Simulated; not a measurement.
# AlNH₃ (doublet): PBE, r2SCAN, B97M-V, PBE0, B3LYP, wB97M-V, B2PLYP, RPA-PBE over vertical spin and charge gaps, cc-pVTZ, part 2 of 3

Gaussian basis; cc-pVTZ, all electrons in the functionals, frozen cores in the correlation of double hybrids and RPA. Earlier steps stand in the parts before.

## 13. PBE0, charge 0, quartet

Input file in.yaml:

```yaml
crystal:
  periodic: [false, false, false]
  atoms:
    - {symbol: Al, position_ang: [0.000000, -0.104009, 0.648758]}
    - {symbol: N, position_ang: [0.000000, 0.087527, -1.114734]}
    - {symbol: H, position_ang: [0.000000, 1.256470, 1.498750]}
    - {symbol: H, position_ang: [0.000000, 0.977077, -1.591329]}
    - {symbol: H, position_ang: [0.000000, -0.665655, -1.783277]}
basis:
  gaussian: {orbitals: cc-pVTZ}
magnetization: {spin_polarized: true, initial_magnetization: 3}
hamiltonian: {xc: {name: PBE0}}
output: {orbitals: {seedname: orbitals}}
```

Started as:

```sh
> dft run in.yaml --threads 2 --pin off --events-out ev --progress --plain --max-ram 15360MiB --backend cuda --devices 0, --max-vram 18GiB
```

What it wrote (excerpt; [...] marks lines left out):

```text
Functional definition: PBE0
  name "PBE0"
  cite "Adamo & Barone, J. Chem. Phys. 110, 6158 (1999) doi:10.1063/1.478522"
  cite "Perdew, Burke & Ernzerhof, Phys. Rev. Lett. 77, 3865 (1996) doi:10.1103/PhysRevLett.77.3865"
  parent pbe
[...]
643 factors; their error is unknown
[...]
mean field -8126.41175968 eV, -298.6401238885 hartree, gradient 2.6e-5 eV, S^2 3.755014; 4 other end points of the search recorded, 0 dependent functions left out
reference -8126.41179057 eV, -298.6401250236 hartree; 13, 10 occupied and 93, 96 virtual orbitals, 643 factors
Total energy: -8126.41179057 eV, -298.6401250236 hartree
```

Run time: 1.9 s. Hardware: 1 × H100 (card shared with other runs) with 2 threads of AMD EPYC 7R13, shared host; peak host memory 0.79 GiB.

From the report: ⟨S²⟩ of the determinant 3.755 (pure quartet: 3.75).

From charge 0, doublet: +4.842 eV.

## 14. PBE0, charge 1, singlet

Edit in.yaml of step 13 so:

```diff
@@ -10,3 +10,3 @@
   gaussian: {orbitals: cc-pVTZ}
-magnetization: {spin_polarized: true, initial_magnetization: 3}
+total_charge: 1
 hamiltonian: {xc: {name: PBE0}}
```

Started as:

```sh
> dft run in.yaml --threads 1 --pin off --events-out ev --progress --plain --max-ram 2560MiB --backend cpu
```

What it wrote (excerpt; [...] marks lines left out):

```text
Functional definition: PBE0
  name "PBE0"
  cite "Adamo & Barone, J. Chem. Phys. 110, 6158 (1999) doi:10.1063/1.478522"
  cite "Perdew, Burke & Ernzerhof, Phys. Rev. Lett. 77, 3865 (1996) doi:10.1103/PhysRevLett.77.3865"
  parent pbe
[...]
643 factors; their error is unknown
[...]
mean field -8123.43399927 eV, -298.5306932119 hartree, gradient 1.5e-5 eV, S^2 0.000000; 0 other end points of the search recorded, 0 dependent functions left out
reference -8123.43402898 eV, -298.5306943038 hartree; 11, 11 occupied and 95, 95 virtual orbitals, 643 factors
Total energy: -8123.43402898 eV, -298.5306943038 hartree
```

It took 1.1 s on 1 thread of AMD EPYC 7R13, shared host.

From charge 0, doublet: +7.819 eV.

## 15. PBE0, charge 1, triplet

Edit in.yaml of step 14 so:

```diff
@@ -11,2 +11,3 @@
 total_charge: 1
+magnetization: {spin_polarized: true, initial_magnetization: 2}
 hamiltonian: {xc: {name: PBE0}}
```

Started as:

```sh
> dft run in.yaml --threads 2 --pin off --events-out ev --progress --plain --max-ram 15360MiB --backend cuda --devices 0, --max-vram 18GiB
```

What it wrote (excerpt; [...] marks lines left out):

```text
Functional definition: PBE0
  name "PBE0"
  cite "Adamo & Barone, J. Chem. Phys. 110, 6158 (1999) doi:10.1063/1.478522"
  cite "Perdew, Burke & Ernzerhof, Phys. Rev. Lett. 77, 3865 (1996) doi:10.1103/PhysRevLett.77.3865"
  parent pbe
[...]
643 factors; their error is unknown
[...]
mean field -8121.38753709 eV, -298.4554871137 hartree, gradient 3.8e-5 eV, S^2 2.005206; 3 other end points of the search recorded, 0 dependent functions left out
reference -8121.38756704 eV, -298.4554882146 hartree; 12, 10 occupied and 94, 96 virtual orbitals, 643 factors
Total energy: -8121.38756704 eV, -298.4554882146 hartree
```

Run time: 1.9 s. Hardware: 1 × H100 (card shared with other runs) with 2 threads of AMD EPYC 7R13, shared host; peak host memory 0.79 GiB.

From the report: ⟨S²⟩ of the determinant 2.005 (pure triplet: 2.00).

From charge 0, doublet: +9.866 eV.

## 16. B3LYP, charge 0, doublet

Edit in.yaml of step 15 so:

```diff
@@ -10,5 +10,3 @@
   gaussian: {orbitals: cc-pVTZ}
-total_charge: 1
-magnetization: {spin_polarized: true, initial_magnetization: 2}
-hamiltonian: {xc: {name: PBE0}}
-output: {orbitals: {seedname: orbitals}}
+magnetization: {spin_polarized: true, initial_magnetization: 1}
+hamiltonian: {xc: {name: B3LYP}}
```

Same command.

What it wrote (excerpt; [...] marks lines left out):

```text
Functional definition: B3LYP
  name "B3LYP"
  cite "Stephens, Devlin, Chabalowski & Frisch, J. Phys. Chem. 98, 11623 (1994) doi:10.1021/j100096a001"
  cite "Becke, Phys. Rev. A 38, 3098 (1988) doi:10.1103/PhysRevA.38.3098"
  cite "Lee, Yang & Parr, Phys. Rev. B 37, 785 (1988) doi:10.1103/PhysRevB.37.785"
  cite "Vosko, Wilk & Nusair, Can. J. Phys. 58, 1200 (1980) doi:10.1139/p80-159"
[...]
640 factors; their error is unknown
[...]
mean field -8136.90373387 eV, -299.0256968283 hartree, gradient 3.7e-5 eV, S^2 0.752406; 0 other end points of the search recorded, 0 dependent functions left out
reference -8136.90394295 eV, -299.0257045119 hartree; 12, 11 occupied and 94, 95 virtual orbitals, 640 factors
Total energy: -8136.90394295 eV, -299.0257045119 hartree
```

Wall time 2.3 s (1 × H100 (card shared with other runs) with 2 threads of AMD EPYC 7R13, shared host); peak host memory 0.79 GiB.

From the report: ⟨S²⟩ of the determinant 0.752 (pure doublet: 0.75).

## 17. B3LYP, charge 0, quartet

Edit in.yaml of step 16 so:

```diff
@@ -10,3 +10,3 @@
   gaussian: {orbitals: cc-pVTZ}
-magnetization: {spin_polarized: true, initial_magnetization: 1}
+magnetization: {spin_polarized: true, initial_magnetization: 3}
 hamiltonian: {xc: {name: B3LYP}}
```

Same command.

What it wrote (excerpt; [...] marks lines left out):

```text
Functional definition: B3LYP
  name "B3LYP"
  cite "Stephens, Devlin, Chabalowski & Frisch, J. Phys. Chem. 98, 11623 (1994) doi:10.1021/j100096a001"
  cite "Becke, Phys. Rev. A 38, 3098 (1988) doi:10.1103/PhysRevA.38.3098"
  cite "Lee, Yang & Parr, Phys. Rev. B 37, 785 (1988) doi:10.1103/PhysRevB.37.785"
  cite "Vosko, Wilk & Nusair, Can. J. Phys. 58, 1200 (1980) doi:10.1139/p80-159"
[...]
640 factors; their error is unknown
[...]
mean field -8131.83647402 eV, -298.8394784635 hartree, gradient 5.4e-6 eV, S^2 3.754203; 8 other end points of the search recorded, 0 dependent functions left out
reference -8131.83669136 eV, -298.8394864508 hartree; 13, 10 occupied and 93, 96 virtual orbitals, 640 factors
Total energy: -8131.83669136 eV, -298.8394864508 hartree
```

It took 2.5 s on 1 × H100 (card shared with other runs) with 2 threads of AMD EPYC 7R13, shared host; peak host memory 0.8 GiB.

From the report: ⟨S²⟩ of the determinant 3.754 (pure quartet: 3.75).

From charge 0, doublet: +5.067 eV.

## 18. B3LYP, charge 1, singlet

Edit in.yaml of step 17 so:

```diff
@@ -10,3 +10,3 @@
   gaussian: {orbitals: cc-pVTZ}
-magnetization: {spin_polarized: true, initial_magnetization: 3}
+total_charge: 1
 hamiltonian: {xc: {name: B3LYP}}
```

Started as:

```sh
> dft run in.yaml --threads 1 --pin off --events-out ev --progress --plain --max-ram 2560MiB --backend cpu
```

What it wrote (excerpt; [...] marks lines left out):

```text
Functional definition: B3LYP
  name "B3LYP"
  cite "Stephens, Devlin, Chabalowski & Frisch, J. Phys. Chem. 98, 11623 (1994) doi:10.1021/j100096a001"
  cite "Becke, Phys. Rev. A 38, 3098 (1988) doi:10.1103/PhysRevA.38.3098"
  cite "Lee, Yang & Parr, Phys. Rev. B 37, 785 (1988) doi:10.1103/PhysRevB.37.785"
  cite "Vosko, Wilk & Nusair, Can. J. Phys. 58, 1200 (1980) doi:10.1139/p80-159"
[...]
640 factors; their error is unknown
[...]
mean field -8129.08789536 eV, -298.7384700608 hartree, gradient 4.1e-5 eV, S^2 0.000000; 0 other end points of the search recorded, 0 dependent functions left out
reference -8129.08811393 eV, -298.7384780931 hartree; 11, 11 occupied and 95, 95 virtual orbitals, 640 factors
Total energy: -8129.08811393 eV, -298.7384780931 hartree
```

Wall time 1.1 s (1 thread of AMD EPYC 7R13, shared host).

From charge 0, doublet: +7.816 eV.

## 19. B3LYP, charge 1, triplet

Edit in.yaml of step 18 so:

```diff
@@ -11,2 +11,3 @@
 total_charge: 1
+magnetization: {spin_polarized: true, initial_magnetization: 2}
 hamiltonian: {xc: {name: B3LYP}}
```

Started as:

```sh
> dft run in.yaml --threads 2 --pin off --events-out ev --progress --plain --max-ram 15360MiB --backend cuda --devices 0, --max-vram 18GiB
```

What it wrote (excerpt; [...] marks lines left out):

```text
Functional definition: B3LYP
  name "B3LYP"
  cite "Stephens, Devlin, Chabalowski & Frisch, J. Phys. Chem. 98, 11623 (1994) doi:10.1021/j100096a001"
  cite "Becke, Phys. Rev. A 38, 3098 (1988) doi:10.1103/PhysRevA.38.3098"
  cite "Lee, Yang & Parr, Phys. Rev. B 37, 785 (1988) doi:10.1103/PhysRevB.37.785"
  cite "Vosko, Wilk & Nusair, Can. J. Phys. 58, 1200 (1980) doi:10.1139/p80-159"
[...]
640 factors; their error is unknown
[...]
mean field -8126.93271577 eV, -298.6592686719 hartree, gradient 9.5e-6 eV, S^2 2.004859; 4 other end points of the search recorded, 0 dependent functions left out
reference -8126.93292829 eV, -298.6592764815 hartree; 12, 10 occupied and 94, 96 virtual orbitals, 640 factors
Total energy: -8126.93292829 eV, -298.6592764815 hartree
```

Run time: 1.9 s. Hardware: 1 × H100 (card shared with other runs) with 2 threads of AMD EPYC 7R13, shared host; peak host memory 0.79 GiB.

From the report: ⟨S²⟩ of the determinant 2.005 (pure triplet: 2.00).

From charge 0, doublet: +9.971 eV.

## 20. wB97M-V, charge 0, doublet

Edit in.yaml of step 19 so:

```diff
@@ -10,4 +10,4 @@
   gaussian: {orbitals: cc-pVTZ}
-total_charge: 1
-magnetization: {spin_polarized: true, initial_magnetization: 2}
-hamiltonian: {xc: {name: B3LYP}}
+magnetization: {spin_polarized: true, initial_magnetization: 1}
+hamiltonian: {xc: {name: wB97M-V}}
+output: {orbitals: {seedname: orbitals}}
```

Same command.

What it wrote (excerpt; [...] marks lines left out):

```text
Functional definition: wB97M-V
  name "wB97M-V"
  cite "Mardirossian & Head-Gordon, J. Chem. Phys. 144, 214110 (2016) doi:10.1063/1.4952647"
  cite "Becke, J. Chem. Phys. 107, 8554 (1997) doi:10.1063/1.475007"
  cite "Vydrov & Van Voorhis, J. Chem. Phys. 133, 244103 (2010) doi:10.1063/1.3521275"
  # Of w^i u^j: cxij and so on, Table III.
[...]
  gx(w, u) = 1 - cx + cx01*u + cx10*w
[...]
      + integral(e_c_pw_mod_opposite_spin*gos(b97_w_opposite, b97_u_opposite)) + vv10(b, c)
628 factors; their error is unknown
153 factors; integrals over basis functions are off by at most 5.5e-5 eV
[...]
mean field -8134.85892316 eV, -298.9505514208 hartree, gradient 5.4e-5 eV, S^2 0.751499; 0 other end points of the search recorded, 0 dependent functions left out
reference -8134.85896600 eV, -298.9505529952 hartree; 12, 11 occupied and 94, 95 virtual orbitals, 628 factors
Total energy: -8134.85896600 eV, -298.9505529952 hartree
```

It took 2.4 s on 1 × H100 (card shared with other runs) with 2 threads of AMD EPYC 7R13, shared host; peak host memory 0.85 GiB.

From the report: ⟨S²⟩ of the determinant 0.751 (pure doublet: 0.75).

## 21. wB97M-V, charge 0, quartet

Edit in.yaml of step 20 so:

```diff
@@ -10,3 +10,3 @@
   gaussian: {orbitals: cc-pVTZ}
-magnetization: {spin_polarized: true, initial_magnetization: 1}
+magnetization: {spin_polarized: true, initial_magnetization: 3}
 hamiltonian: {xc: {name: wB97M-V}}
```

Same command.

What it wrote (excerpt; [...] marks lines left out):

```text
Functional definition: wB97M-V
  name "wB97M-V"
  cite "Mardirossian & Head-Gordon, J. Chem. Phys. 144, 214110 (2016) doi:10.1063/1.4952647"
  cite "Becke, J. Chem. Phys. 107, 8554 (1997) doi:10.1063/1.475007"
  cite "Vydrov & Van Voorhis, J. Chem. Phys. 133, 244103 (2010) doi:10.1063/1.3521275"
  # Of w^i u^j: cxij and so on, Table III.
[...]
  gx(w, u) = 1 - cx + cx01*u + cx10*w
[...]
      + integral(e_c_pw_mod_opposite_spin*gos(b97_w_opposite, b97_u_opposite)) + vv10(b, c)
628 factors; their error is unknown
153 factors; integrals over basis functions are off by at most 5.5e-5 eV
[...]
mean field -8129.61349489 eV, -298.7577854874 hartree, gradient 2.9e-5 eV, S^2 3.753236; 2 other end points of the search recorded, 0 dependent functions left out
reference -8129.61353344 eV, -298.7577869041 hartree; 13, 10 occupied and 93, 96 virtual orbitals, 628 factors
Total energy: -8129.61353344 eV, -298.7577869041 hartree
```

Wall time 2 s (1 × H100 (card shared with other runs) with 2 threads of AMD EPYC 7R13, shared host); peak host memory 0.86 GiB.

From the report: ⟨S²⟩ of the determinant 3.753 (pure quartet: 3.75).

From charge 0, doublet: +5.245 eV.

## 22. wB97M-V, charge 1, singlet

Edit in.yaml of step 21 so:

```diff
@@ -10,3 +10,3 @@
   gaussian: {orbitals: cc-pVTZ}
-magnetization: {spin_polarized: true, initial_magnetization: 3}
+total_charge: 1
 hamiltonian: {xc: {name: wB97M-V}}
```

Started as:

```sh
> dft run in.yaml --threads 1 --pin off --events-out ev --progress --plain --max-ram 2560MiB --backend cpu
```

What it wrote (excerpt; [...] marks lines left out):

```text
Functional definition: wB97M-V
  name "wB97M-V"
  cite "Mardirossian & Head-Gordon, J. Chem. Phys. 144, 214110 (2016) doi:10.1063/1.4952647"
  cite "Becke, J. Chem. Phys. 107, 8554 (1997) doi:10.1063/1.475007"
  cite "Vydrov & Van Voorhis, J. Chem. Phys. 133, 244103 (2010) doi:10.1063/1.3521275"
  # Of w^i u^j: cxij and so on, Table III.
[...]
  gx(w, u) = 1 - cx + cx01*u + cx10*w
[...]
      + integral(e_c_pw_mod_opposite_spin*gos(b97_w_opposite, b97_u_opposite)) + vv10(b, c)
628 factors; their error is unknown
153 factors; integrals over basis functions are off by at most 5.5e-5 eV
[...]
mean field -8127.28467426 eV, -298.6722029075 hartree, gradient 4.7e-5 eV, S^2 0.000000; 0 other end points of the search recorded, 0 dependent functions left out
reference -8127.28472071 eV, -298.6722046147 hartree; 11, 11 occupied and 95, 95 virtual orbitals, 628 factors
Total energy: -8127.28472071 eV, -298.6722046147 hartree
```

Wall time 3.2 s (1 thread of AMD EPYC 7R13, shared host).

From charge 0, doublet: +7.574 eV.

## 23. wB97M-V, charge 1, triplet

Edit in.yaml of step 22 so:

```diff
@@ -11,2 +11,3 @@
 total_charge: 1
+magnetization: {spin_polarized: true, initial_magnetization: 2}
 hamiltonian: {xc: {name: wB97M-V}}
```

Started as:

```sh
> dft run in.yaml --threads 2 --pin off --events-out ev --progress --plain --max-ram 15360MiB --backend cuda --devices 0, --max-vram 18GiB
```

What it wrote (excerpt; [...] marks lines left out):

```text
Functional definition: wB97M-V
  name "wB97M-V"
  cite "Mardirossian & Head-Gordon, J. Chem. Phys. 144, 214110 (2016) doi:10.1063/1.4952647"
  cite "Becke, J. Chem. Phys. 107, 8554 (1997) doi:10.1063/1.475007"
  cite "Vydrov & Van Voorhis, J. Chem. Phys. 133, 244103 (2010) doi:10.1063/1.3521275"
  # Of w^i u^j: cxij and so on, Table III.
[...]
  gx(w, u) = 1 - cx + cx01*u + cx10*w
[...]
      + integral(e_c_pw_mod_opposite_spin*gos(b97_w_opposite, b97_u_opposite)) + vv10(b, c)
628 factors; their error is unknown
153 factors; integrals over basis functions are off by at most 5.5e-5 eV
[...]
mean field -8124.93790738 eV, -298.5859608155 hartree, gradient 2.2e-5 eV, S^2 2.004244; 3 other end points of the search recorded, 0 dependent functions left out
reference -8124.93795010 eV, -298.5859623854 hartree; 12, 10 occupied and 94, 96 virtual orbitals, 628 factors
Total energy: -8124.93795010 eV, -298.5859623854 hartree
```

Run time: 2.7 s. Hardware: 1 × H100 (card shared with other runs) with 2 threads of AMD EPYC 7R13, shared host; peak host memory 0.86 GiB.

From the report: ⟨S²⟩ of the determinant 2.004 (pure triplet: 2.00).

From charge 0, doublet: +9.921 eV.

## 24. B2PLYP, charge 0, doublet

Edit in.yaml of step 23 so:

```diff
@@ -10,5 +10,4 @@
   gaussian: {orbitals: cc-pVTZ}
-total_charge: 1
-magnetization: {spin_polarized: true, initial_magnetization: 2}
-hamiltonian: {xc: {name: wB97M-V}}
-output: {orbitals: {seedname: orbitals}}
+magnetization: {spin_polarized: true, initial_magnetization: 1}
+hamiltonian: {xc: {name: B2PLYP}}
+correlation: {electrons: outside_noble_gas}
```

The command is unchanged.

What it wrote (excerpt; [...] marks lines left out):

```text
Functional definition: B2PLYP
  name "B2PLYP"
  cite "Grimme, J. Chem. Phys. 124, 034108 (2006) doi:10.1063/1.2148954"
  cite "Becke, Phys. Rev. A 38, 3098 (1988) doi:10.1103/PhysRevA.38.3098"
  cite "Lee, Yang & Parr, Phys. Rev. B 37, 785 (1988) doi:10.1103/PhysRevB.37.785"
[...]
625 factors; integrals over basis functions are off by at most 1.0e-3 eV
[...]
mean field -8129.27778855 eV, -298.7454485067 hartree, gradient 2.2e-6 eV, S^2 0.753686; 1 other end points of the search recorded, 0 dependent functions left out
6 core orbitals not correlated: weight in the atoms' cores, before any rotation towards them, 1.000 or more for the frozen orbitals, at most 0.000 for the correlated occupied ones
reference -8129.27792216 eV, -298.7454534168 hartree; 6, 5 occupied and 94, 95 virtual orbitals, 625 factors
second order -9.32326935 eV of doubles, -0.00000000 eV of singles
Total energy: -8131.79520488 eV, -298.8379618507 hartree
```

Run time: 1.6 s. Hardware: 1 × H100 (card shared with other runs) with 2 threads of AMD EPYC 7R13, shared host; peak host memory 0.78 GiB.

From the report: ⟨S²⟩ of the determinant 0.754 (pure doublet: 0.75).

[end of part 2 of 3]
